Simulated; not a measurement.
# C₄H₃FS: a spread of methods and bases

Aim: run C₄H₃FS under a spread of inputs, and see what each costs and gives.

Method: the settings change from run to run; program: unnamed code, Gaussian basis.

## Step 1: The relaxed structure

The geometry comes from an earlier relaxation with PBE0-D4 in a triple-zeta def2 set; it is a stationary point, not always the lowest conformer.

SMILES `Fc1ccsc1`, 9 atoms, charge 0, spin multiplicity 1.

Atoms are counted from 1 here; the program's logs count them from 0.

Bond lengths: F1–C2 1.332 Å, C2–C3 1.412 Å, C2–C6 1.360 Å, C3–C4 1.362 Å, C3–H7 1.081 Å, C4–S5 1.704 Å, C4–H8 1.079 Å, S5–C6 1.705 Å, C6–H9 1.078 Å. Angles: F1–C2–C3 121.9°, F1–C2–C6 123.3°, C3–C2–C6 114.8°, C2–C3–C4 110.8°, C2–C3–H7 123.9°, C4–C3–H7 125.2°, C3–C4–S5 112.0°, C3–C4–H8 128.0°, S5–C4–H8 120.1°, C4–S5–C6 92.7°, C2–C6–S5 109.8°, C2–C6–H9 128.1°, S5–C6–H9 122.1°.

## Step 2: wB97/6-31G*

in.yaml reads:

```yaml
crystal:
  periodic: [false, false, false]
  atoms:
    - {symbol: F, position_ang: [0.990819, 0.484913, 1.974272]}
    - {symbol: C, position_ang: [0.335929, 0.295018, 0.829570]}
    - {symbol: C, position_ang: [0.665363, -0.756746, -0.053454]}
    - {symbol: C, position_ang: [-0.143932, -0.740779, -1.149167]}
    - {symbol: S, position_ang: [-1.274134, 0.533534, -1.088265]}
    - {symbol: C, position_ang: [-0.691352, 1.084622, 0.416633]}
    - {symbol: H, position_ang: [1.455564, -1.471533, 0.127577]}
    - {symbol: H, position_ang: [-0.133638, -1.414619, -1.991682]}
    - {symbol: H, position_ang: [-1.116219, 1.939288, 0.917316]}
basis:
  gaussian: {orbitals: "6-31G*"}
hamiltonian: {xc: {name: wB97}}
```

The run is started by

```
dft run in.yaml --threads 2 --pin off --events-out ev --progress --plain --max-ram 31744MiB --backend cpu
```

The log of the run:

```text
Functional definition: wB97
  name "wB97"
  cite "Chai & Head-Gordon, J. Chem. Phys. 128, 084106 (2008) doi:10.1063/1.2834918"
  cite "Becke, J. Chem. Phys. 107, 8554 (1997) doi:10.1063/1.475007"
  parameter omega = 0.4/bohr
  parameter cx1 = 1.13116
  parameter cx2 = -2.74915
  parameter cx3 = 12.0900
  parameter cx4 = -5.71642
  parameter css1 = -2.55352
  parameter css2 = 11.8926
  parameter css3 = -26.9452
  parameter css4 = 17.0927
  parameter cos1 = 3.99051
  parameter cos2 = -17.0066
  parameter cos3 = 1.07292
  parameter cos4 = 8.88211
  # The coefficients of nought are those of the uniform gas.
  exchange = spin_sum(e_x_unif_sr(omega)*poly(b97_u_x, 1, cx1, cx2, cx3, cx4)) + exact_x_lr(omega)
  correlation = spin_sum(e_c_pw_same_spin*poly(b97_u_same, 1, css1, css2, css3, css4))
      + integral(e_c_pw_opposite_spin*poly(b97_u_opposite, 1, cos1, cos2, cos3, cos4))
1118 factors; their error is unknown
339 factors; integrals over basis functions are off by at most 1.2e-5 eV
mean field evaluation 1: about -17744.5437 eV, gradient 2.8e1 eV
mean field evaluation 2: about -17745.6783 eV, gradient 1.9e1 eV
mean field evaluation 4: about -17746.3240 eV, gradient 1.3e0 eV
mean field evaluation 8: about -17746.2316 eV, gradient 8.8e-2 eV
mean field evaluation 16: about -17746.2317 eV, gradient 3.7e-5 eV
mean field -17746.23167019 eV, -652.1619850517 hartree, gradient 3.7e-5 eV, S^2 0.000000; 0 other end points of the search recorded, 0 dependent functions left out
reference -17746.23166379 eV, -652.1619848163 hartree; 26, 26 occupied and 74, 74 virtual orbitals, 1118 factors
Total energy: -17746.23166379 eV, -652.1619848163 hartree
```

Run time: 2.9 s. Hardware: 2 threads of AMD EPYC 7R13, shared host.

## Step 3: RPA/pcseg-2

Options: a grid of angular degree 23, relativity set to scalar, correlated electrons set to outside_noble_gas.

Edit in.yaml of step 2 so:

```diff
@@ -13,3 +13,4 @@
 basis:
-  gaussian: {orbitals: "6-31G*"}
-hamiltonian: {xc: {name: wB97}}
+  gaussian: {orbitals: pcseg-2, final_grid: {core_spheres: 8, valence_spheres: 7, degree: 23}}
+hamiltonian: {xc: {name: HF}, pseudopotentials: {relativity: scalar}}
+correlation: {method: rpa, electrons: outside_noble_gas}
```

Launched as before.

The log of the run:

```text
Functional definition: HF
  name "HF"
  cite "Fock, Z. Phys. 61, 126 (1930) doi:10.1007/BF01340294"
  parent pbe
  exchange = exact_x
  correlation = 0
1377 factors; integrals over basis functions are off by at most 9.3e-4 eV
mean field evaluation 1: about -17720.6729 eV, gradient 3.6e1 eV
mean field evaluation 2: about -17721.1101 eV, gradient 3.6e1 eV
mean field evaluation 4: about -17724.5502 eV, gradient 4.6e0 eV
mean field evaluation 8: about -17724.6361 eV, gradient 4.6e-1 eV
mean field evaluation 16: about -17724.6383 eV, gradient 4.3e-6 eV
mean field -17724.63825276 eV, -651.3684415975 hartree, gradient 4.3e-6 eV, S^2 0.000000; 0 other end points of the search recorded, 0 dependent functions left out; unrestricted orbitals would lower it
10 core orbitals not correlated: weight in the atoms' cores, before any rotation towards them, 1.000 or more for the frozen orbitals, at most 0.000 for the correlated occupied ones
reference -17724.63825276 eV, -651.3684415975 hartree; 16, 16 occupied and 200, 200 virtual orbitals, 1377 factors
Total energy: -17756.51029723 eV, -652.5397176283 hartree
Relativity: scalar
```

It took 6.5 s on 2 threads of AMD EPYC 7R13, shared host; peak memory 0.54 GiB.

## Step 4: revPBE/def2-SVPD

This run has unrestricted orbitals, density fitting with def2-universal-jkfit, a point charge of 0.50 e beside it, the search for lower states set to full.

Edit in.yaml of step 3 so:

```diff
@@ -13,4 +13,6 @@
 basis:
-  gaussian: {orbitals: pcseg-2, final_grid: {core_spheres: 8, valence_spheres: 7, degree: 23}}
-hamiltonian: {xc: {name: HF}, pseudopotentials: {relativity: scalar}}
-correlation: {method: rpa, electrons: outside_noble_gas}
+  gaussian: {orbitals: def2-SVPD, fitting: {mean_field: def2-universal-jkfit}, point_charges: [{charge: 0.50, position_ang: [4.587, -0.648, -0.429]}]}
+magnetization: {spin_polarized: true, initial_magnetization: 0}
+hamiltonian: {xc: {name: revPBE}}
+scf: {lower_state_search: full}
+output: {forces: true}
```

Same command.

The log of the run (excerpt; [...] marks lines left out):

```text
Functional definition: revPBE
  name "revPBE"
  cite "Zhang & Yang, Phys. Rev. Lett. 80, 890 (1998) doi:10.1103/PhysRevLett.80.890"
  cite "Perdew, Burke & Ernzerhof, Phys. Rev. Lett. 77, 3865 (1996) doi:10.1103/PhysRevLett.77.3865"
[...]
559 factors; integrals over basis functions are off by at most 2.1e-1 eV
[...]
mean field -17736.50388375 eV, -651.8044954938 hartree, gradient 2.6e-5 eV, S^2 0.000000; 0 other end points of the search recorded, 0 dependent functions left out
[...]
reference -17736.50395126 eV, -651.8044979747 hartree; 26, 26 occupied and 128, 128 virtual orbitals, 559 factors
Total energy: -17736.50395126 eV, -651.8044979747 hartree
Atom 0 at     0.990819     0.484913     1.974272 Å, force     0.591008     0.155675     0.959177 eV/Å
Atom 1 at     0.335929     0.295018     0.829570 Å, force     0.272709    -0.236096     0.106639 eV/Å
Atom 2 at     0.665363    -0.756746    -0.053454 Å, force     0.553959    -0.174587     0.340455 eV/Å
Atom 3 at    -0.143932    -0.740779    -1.149167 Å, force    -0.116552    -0.328879    -0.653972 eV/Å
Atom 4 at    -1.274134     0.533534    -1.088265 Å, force    -0.970413     0.398639    -0.803527 eV/Å
Atom 5 at    -0.691352     1.084622     0.416633 Å, force    -0.404924     0.543114     0.101806 eV/Å
Atom 6 at     1.455564    -1.471533     0.127577 Å, force     0.377178    -0.481741     0.135533 eV/Å
Atom 7 at    -0.133638    -1.414619    -1.991682 Å, force    -0.025350    -0.376734    -0.471545 eV/Å
Atom 8 at    -1.116219     1.939288     0.917316 Å, force    -0.255028     0.471665     0.275415 eV/Å
Dipole moment:    -0.247846    -0.029801    -0.214141 e Å
```

Wall time 3.6 s (2 threads of AMD EPYC 7R13, shared host).

Largest force 1.321 eV/Å, dipole 1.58 D, ⟨S²⟩ 0.000.

## Step 5: SVWN5/STO-3G

Set apart from the defaults: the search for lower states set to full.

Edit in.yaml of step 4 so:

```diff
@@ -13,5 +13,4 @@
 basis:
-  gaussian: {orbitals: def2-SVPD, fitting: {mean_field: def2-universal-jkfit}, point_charges: [{charge: 0.50, position_ang: [4.587, -0.648, -0.429]}]}
-magnetization: {spin_polarized: true, initial_magnetization: 0}
-hamiltonian: {xc: {name: revPBE}}
+  gaussian: {orbitals: STO-3G}
+hamiltonian: {xc: {name: SVWN5}}
 scf: {lower_state_search: full}
```

Launched as before.

The log of the run (excerpt; [...] marks lines left out):

```text
Functional definition: SVWN5
  name "SVWN5"
  cite "Dirac, Proc. Camb. Phil. Soc. 26, 376 (1930) doi:10.1017/S0305004100016108"
  cite "Slater, Phys. Rev. 81, 385 (1951) doi:10.1103/PhysRev.81.385"
  cite "Vosko, Wilk & Nusair, Can. J. Phys. 58, 1200 (1980) doi:10.1139/p80-159"
[...]
499 factors; integrals over basis functions are off by at most 3.5e-5 eV
[...]
mean field -17444.04818585 eV, -641.0569468293 hartree, gradient 1.6e-5 eV, S^2 0.000000; 0 other end points of the search recorded, 0 dependent functions left out
[...]
reference -17444.04820449 eV, -641.0569475145 hartree; 26, 26 occupied and 11, 11 virtual orbitals, 499 factors
Total energy: -17444.04820449 eV, -641.0569475145 hartree
Atom 0 at     0.990819     0.484913     1.974272 Å, force     0.767443     0.202829     1.316707 eV/Å
Atom 1 at     0.335929     0.295018     0.829570 Å, force     0.641153     0.263527     1.218724 eV/Å
Atom 2 at     0.665363    -0.756746    -0.053454 Å, force     0.141031    -0.870615    -0.910622 eV/Å
Atom 3 at    -0.143932    -0.740779    -1.149167 Å, force     0.327854    -0.342323     0.014651 eV/Å
Atom 4 at    -1.274134     0.533534    -1.088265 Å, force    -1.494101     0.626271    -1.262584 eV/Å
Atom 5 at    -0.691352     1.084622     0.416633 Å, force    -0.645402     0.499680    -0.255863 eV/Å
Atom 6 at     1.455564    -1.471533     0.127577 Å, force     0.454226    -0.405908     0.110708 eV/Å
Atom 7 at    -0.133638    -1.414619    -1.991682 Å, force     0.023461    -0.408039    -0.486683 eV/Å
Atom 8 at    -1.116219     1.939288     0.917316 Å, force    -0.215665     0.434578     0.254963 eV/Å
Dipole moment:    -0.103411     0.007011    -0.133794 e Å
```

It took 0.81 s on 2 threads of AMD EPYC 7R13, shared host.

Largest force 2.054 eV/Å, dipole 0.81 D.

## Step 6: B2PLYP/aug-pcseg-2

Options: coordinates scaled by 0.96, finite nuclei, high accuracy, the search for lower states set to light.

in.yaml reads:

```yaml
crystal:
  periodic: [false, false, false]
  atoms:
    - {symbol: F, position_ang: [0.951186, 0.465517, 1.895301]}
    - {symbol: C, position_ang: [0.322492, 0.283217, 0.796387]}
    - {symbol: C, position_ang: [0.638748, -0.726476, -0.051316]}
    - {symbol: C, position_ang: [-0.138175, -0.711148, -1.103200]}
    - {symbol: S, position_ang: [-1.223169, 0.512192, -1.044735]}
    - {symbol: C, position_ang: [-0.663698, 1.041237, 0.399968]}
    - {symbol: H, position_ang: [1.397341, -1.412672, 0.122474]}
    - {symbol: H, position_ang: [-0.128292, -1.358034, -1.912014]}
    - {symbol: H, position_ang: [-1.071570, 1.861717, 0.880623]}
basis:
  gaussian: {orbitals: aug-pcseg-2, nuclear_model: gaussian}
hamiltonian: {xc: {name: B2PLYP}}
accuracy: high
scf: {lower_state_search: light}
output: {forces: true}
```

The run is started by

```
dft run in.yaml --threads 2 --pin off --events-out ev --progress --plain --max-ram 31744MiB --backend cuda --devices 0, --max-vram 18GiB
```

The log of the run (excerpt; [...] marks lines left out):

```text
Functional definition: B2PLYP
  name "B2PLYP"
  cite "Grimme, J. Chem. Phys. 124, 034108 (2006) doi:10.1063/1.2148954"
  cite "Becke, Phys. Rev. A 38, 3098 (1988) doi:10.1103/PhysRevA.38.3098"
  cite "Lee, Yang & Parr, Phys. Rev. B 37, 785 (1988) doi:10.1103/PhysRevB.37.785"
[...]
5162 factors; integrals over basis functions are off by at most 3.5e-9 eV
[...]
mean field -17733.07387141 eV, -651.6784448651 hartree, gradient 4.8e-8 eV, S^2 0.000000; 0 other end points of the search recorded, 1 dependent functions left out
10 core orbitals not correlated: weight in the atoms' cores, before any rotation towards them, 1.000 or more for the frozen orbitals, at most 0.000 for the correlated occupied ones
reference -17733.07390285 eV, -651.6784460205 hartree; 16, 16 occupied and 322, 322 virtual orbitals, 5162 factors
second order -34.03393416 eV of doubles, -0.00000000 eV of singles
[...]
Total energy: -17742.26306507 eV, -652.0161415036 hartree
Atom 0 at     0.951186     0.465517     1.895301 Å, force     1.742173     0.504806     3.045053 eV/Å
Atom 1 at     0.322492     0.283217     0.796387 Å, force     0.750248    -0.433271     0.483369 eV/Å
Atom 2 at     0.638748    -0.726476    -0.051316 Å, force     1.756733    -1.240799     0.846985 eV/Å
Atom 3 at    -0.138175    -0.711148    -1.103200 Å, force    -0.646094    -0.950274    -2.101265 eV/Å
Atom 4 at    -1.223169     0.512192    -1.044735 Å, force    -2.709467     1.132243    -2.295892 eV/Å
Atom 5 at    -0.663698     1.041237     0.399968 Å, force    -1.527449     1.817607     0.203328 eV/Å
Atom 6 at     1.397341    -1.412672     0.122474 Å, force     1.206282    -1.083732     0.286057 eV/Å
Atom 7 at    -0.128292    -1.358034    -1.912014 Å, force     0.045816    -1.050351    -1.272464 eV/Å
Atom 8 at    -1.071570     1.861717     0.880623 Å, force    -0.618242     1.303771     0.804829 eV/Å
Dipole moment:    -0.048890    -0.082915    -0.172911 e Å
```

It took 18 s on 1 × H100 (card shared with other runs) with 2 threads of AMD EPYC 7R13, shared host; peak host memory 4 GiB.

Largest force 3.728 eV/Å, dipole 0.95 D.

(Part 1 of 2 ends here.)
